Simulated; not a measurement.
Task: Fe (bcc (W type), space group No. 229) is relaxed with r²SCAN+D4 (plane waves, PAW). What lattice parameters of the conventional cell result?

Result: a = 2.860 Å.

Measured, for comparison: a (Å) 2.853 [static lattice; 0 K; as given in Daniel Mejia-Rodriguez, S. B. Trickey, Physical review. B. (2018), arXiv:1807.09216] against 2.860. The calculation is for a static lattice.

Space group Im-3m (bcc (W type)). Symmetry was held in the r²SCAN+D4 relaxation. Magnetic state: ferromagnetic, chosen from 3 collinear starts compared on coarse meshes (ties went to the first, and starts can fall back to one state), not a proven ground state. Textbook magnetic order: ferromagnetic. Other orbital occupations within this spin state were not tried. The pairwise dispersion correction was not fitted to metals.

Potentials: the earlier of the program's two PAW sets. The files were generated under PBE; for other functionals the program regenerates the frozen cores, and for LDA and PBEsol the local potential too.
